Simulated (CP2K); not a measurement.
# PBE/TZV2P-MOLOPT-PBE-GTH (core potential) run of ClF (chlorine monofluoride)

Aim: the energy change on altering one bond length of ClF (chlorine monofluoride) at PBE/TZV2P-MOLOPT-PBE-GTH (core potential), from 2 runs. 

The calculation is run with CP2K 2026.2.

6 further runs of the same task are left out: 3 that didn't finish, 3 set aside as unsound or not needed.

**The experiment to reproduce.**

From NIST CCCBDB, for the gas: dipole moment 0.88 D.

The runs below are set against these values where they give the same quantity.

## Step 1: Starting point

ClF has 2 atoms, charge 0, and is taken as a singlet. As SMILES, `FCl`. Geometry: relaxed at PBE0-D4/def2-TZVP.

Bond lengths: F1–Cl2 1.620 Å.

## Step 2: A single-point energy at PBE/TZV2P-MOLOPT-PBE-GTH (core potential)

File gas.inp:

```
&GLOBAL
    PROJECT gas
    RUN_TYPE ENERGY
    PRINT_LEVEL MEDIUM
&END GLOBAL

&FORCE_EVAL
    METHOD QS
    &DFT
        BASIS_SET_FILE_NAME BASIS_MOLOPT_UZH
        POTENTIAL_FILE_NAME POTENTIAL_UZH
        &QS
            METHOD GPW
            EPS_DEFAULT 1.0E-10
        &END QS
        &MGRID
            CUTOFF 400
            REL_CUTOFF 50
            NGRIDS 4
        &END MGRID
        &POISSON
            PERIODIC NONE
            POISSON_SOLVER MULTIPOLE
        &END POISSON
        &SCF
            SCF_GUESS ATOMIC
            EPS_SCF 1.0E-06
            MAX_SCF 100
            ADDED_MOS 3
            &DIAGONALIZATION
                ALGORITHM STANDARD
            &END DIAGONALIZATION
            &MIXING
                METHOD PULAY_MIXING
                ALPHA 0.3
                NBUFFER 8
            &END MIXING
        &END SCF
        &XC
            &XC_FUNCTIONAL PBE
            &END XC_FUNCTIONAL
        &END XC
        &PRINT
            &MOMENTS
                PERIODIC F
                REFERENCE COM
                MAX_MOMENT 1
            &END MOMENTS
            &MO ON
                ENERGIES T
                OCCUPATION_NUMBERS T
                NDIGITS 6
                &EACH
                    QS_SCF 0
                &END EACH
                ADD_LAST NUMERIC
            &END MO
            &HIRSHFELD OFF
            &END HIRSHFELD
        &END PRINT
    &END DFT
    &SUBSYS
        &CELL
            ABC 7 7 8.6
            PERIODIC NONE
        &END CELL
        &COORD
            UNIT bohr
            F      0.0000000     0.0000000     0.0591295
            Cl     0.0000000     0.0000000     3.1198622
        &END COORD
        &TOPOLOGY
            &CENTER_COORDINATES
            &END CENTER_COORDINATES
        &END TOPOLOGY
        &KIND F
            BASIS_SET TZV2P-MOLOPT-PBE-GTH-q7
            POTENTIAL GTH-PBE-q7
        &END KIND
        &KIND Cl
            BASIS_SET TZV2P-MOLOPT-PBE-GTH-q7
            POTENTIAL GTH-PBE-q7
        &END KIND
    &END SUBSYS
&END FORCE_EVAL
```

Run with:

```sh
$ OMP_NUM_THREADS=1 cp2k.psmp -i gas.inp > gas.out 2>&1
```

The program printed:

```text
CP2K| version string:                                       CP2K version 2026.2
[...]
 GLOBAL| Method name                                                        CP2K
[...]
 GLOBAL| Run type                                                         ENERGY
[...]
 DFT| Spin restricted Kohn-Sham (RKS) calculation                            RKS
 DFT| Multiplicity                                                             1
[...]
 DFT| Charge                                                                   0
[...]
 FUNCTIONAL| PBE:
 QS| Method:                                                                 GPW
[...]
 QS| Density cutoff [a.u.]:                                                200.0
[...]
 QS| Relative density cutoff [a.u.]:                                        25.0
[...]
                             - Atoms:                                          2
[...]
                             - Spherical basis functions:                     58
[...]
 Number of electrons:                                                         14
[...]
     1 NoMix/Diag. 0.30E+00    0.4     1.18686177       -39.2428637652 -3.92E+01
[...]
    12 Pulay/Diag. 0.30E+00    0.5     0.00000065       -39.1473418244 -4.06E-05
  *** SCF run converged in    12 steps ***
[...]
  Overlap energy of the core charge distribution:               0.00000000061177
  Self energy of the core charge distribution:                -98.05495561047611
  Core Hamiltonian energy:                                     25.74546843379711
  Hartree energy:                                              40.67059981723305
  Exchange-correlation energy:                                 -7.50845446555003
  Total energy:                                               -39.14734182438420
[...]
                     Mulliken Population Analysis
 #  Atom  Element  Kind  Atomic population                           Net charge
       1     F        1          7.138802                             -0.138802
       2     Cl       2          6.861198                              0.138802
 # Total charge                             14.000000                 -0.000000
[...]
  Dipole moment [Debye]
    X=  0.3273520E-12 Y=  0.3285926E-12 Z=  0.7613644E+00  Total=      0.7613644
 ENERGY| Total FORCE_EVAL ( QS ) energy [hartree]            -39.147341824384199
[...]
```

Run time: 6.6 s. Hardware: 1 thread of Arm Neoverse V2, shared host; peak memory 0.68 GiB.

## Step 3: The distorted shape, same level

File gas.inp:

```
&GLOBAL
  PROJECT gas
  RUN_TYPE ENERGY
  PRINT_LEVEL MEDIUM
&END GLOBAL

&FORCE_EVAL
  METHOD QUICKSTEP
  &DFT
    BASIS_SET_FILE_NAME BASIS_MOLOPT_UZH
    POTENTIAL_FILE_NAME POTENTIAL_UZH
    CHARGE 0
    MULTIPLICITY 1
    &QS
      METHOD GPW
      EPS_DEFAULT 1.0E-10
    &END QS
    &MGRID
      CUTOFF 400
      REL_CUTOFF 50
      NGRIDS 4
    &END MGRID
    &POISSON
      PERIODIC NONE
      POISSON_SOLVER MULTIPOLE
    &END POISSON
    &SCF
      SCF_GUESS ATOMIC
      EPS_SCF 1.0E-06
      MAX_SCF 50
      &OT ON
        MINIMIZER DIIS
        PRECONDITIONER FULL_ALL
      &END OT
      &OUTER_SCF
        EPS_SCF 1.0E-06
        MAX_SCF 8
      &END OUTER_SCF
    &END SCF
    &XC
      &XC_FUNCTIONAL PBE
      &END XC_FUNCTIONAL
    &END XC
    &PRINT
      &MOMENTS
        PERIODIC F
        REFERENCE COM
        MAX_MOMENT 1
      &END MOMENTS
      &MO_CUBES
        NLUMO 5
        NHOMO -1
        WRITE_CUBE F
      &END MO_CUBES
      &HIRSHFELD OFF
      &END HIRSHFELD
    &END PRINT
  &END DFT
  &SUBSYS
    &CELL
      ABC [angstrom] 7 7 9.1
      PERIODIC NONE
    &END CELL
    &COORD
      UNIT bohr
      F      0.0000000     0.0000000    -0.8591451
      Cl     0.0000000     0.0000000     3.1198622
    &END COORD
    &TOPOLOGY
      &CENTER_COORDINATES
      &END CENTER_COORDINATES
    &END TOPOLOGY
    &KIND F
      BASIS_SET TZV2P-MOLOPT-PBE-GTH-q7
      POTENTIAL GTH-PBE-q7
    &END KIND
    &KIND Cl
      BASIS_SET TZV2P-MOLOPT-PBE-GTH-q7
      POTENTIAL GTH-PBE-q7
    &END KIND
  &END SUBSYS
&END FORCE_EVAL
```

Run with:

```sh
$ OMP_NUM_THREADS=1 cp2k.psmp -i gas.inp > gas.out 2>&1
```

The program printed:

```text
CP2K| version string:                                       CP2K version 2026.2
[...]
 GLOBAL| Method name                                                        CP2K
[...]
 GLOBAL| Run type                                                         ENERGY
[...]
 DFT| Spin restricted Kohn-Sham (RKS) calculation                            RKS
 DFT| Multiplicity                                                             1
[...]
 DFT| Charge                                                                   0
[...]
 FUNCTIONAL| PBE:
 QS| Method:                                                                 GPW
[...]
 QS| Density cutoff [a.u.]:                                                200.0
[...]
 QS| Relative density cutoff [a.u.]:                                        25.0
[...]
                             - Atoms:                                          2
[...]
                             - Spherical basis functions:                     58
[...]
 Number of electrons:                                                         14
[...]
     1 OT DIIS     0.15E+00    0.5     0.18739870       -38.5612662256 -3.86E+01
[...]
    31 OT DIIS     0.15E+00    0.5     0.00000054       -39.0999590567 -1.23E-10
  *** SCF run converged in    31 steps ***
[...]
  Overlap energy of the core charge distribution:               0.00000000000000
  Self energy of the core charge distribution:                -98.05495561047611
  Core Hamiltonian energy:                                     25.35031618600190
  Hartree energy:                                              40.97640182068947
  Exchange-correlation energy:                                 -7.37172145293767
  Total energy:                                               -39.09995905672241
[...]
                     Mulliken Population Analysis
 #  Atom  Element  Kind  Atomic population                           Net charge
       1     F        1          7.216842                             -0.216842
       2     Cl       2          6.783158                              0.216842
 # Total charge                             14.000000                  0.000000
[...]
  Dipole moment [Debye]
    X=  0.1269756E-05 Y=  0.7050228E-06 Z=  0.1678395E+01  Total=      1.6783955
[...]
 HOMO - LUMO gap [eV] :    0.899305
 ENERGY| Total FORCE_EVAL ( QS ) energy [hartree]            -39.099959056722412
[...]
```

Wall time 17 s (1 thread of Arm Neoverse V2, shared host); peak memory 0.47 GiB.

## Step 4: Summary of results

Level: PBE/TZV2P-MOLOPT-PBE-GTH (core potential).

| quantity | value |
| --- | --- |
| first shape: total energy | -39.14734 Eh |
| first shape: dipole moment | 0.76 D |
| first shape: HOMO energy | -7.72 eV |
| first shape: LUMO energy | -4.27 eV |
| first shape: HOMO–LUMO gap | 3.45 eV |
| distorted shape: total energy | -39.09996 Eh |
| distorted shape: dipole moment | 1.68 D |
| distorted shape: HOMO energy | -8.72 eV |
| distorted shape: LUMO energy | -7.82 eV |
| distorted shape: HOMO–LUMO gap | 0.90 eV |
| energy change with the F1–Cl2 bond stretched from 1.620 to 2.106 Å | 1.289 eV |

In words: With the F1–Cl2 bond stretched from 1.620 to 2.106 Å the energy rises by 1.29 eV (30 kcal/mol). The first shape isn't relaxed at this level, so the change isn't measured from a minimum. The measured dipole moment is 0.88 D (NIST CCCBDB); the computed value is 0.12 D (13 %) too low.
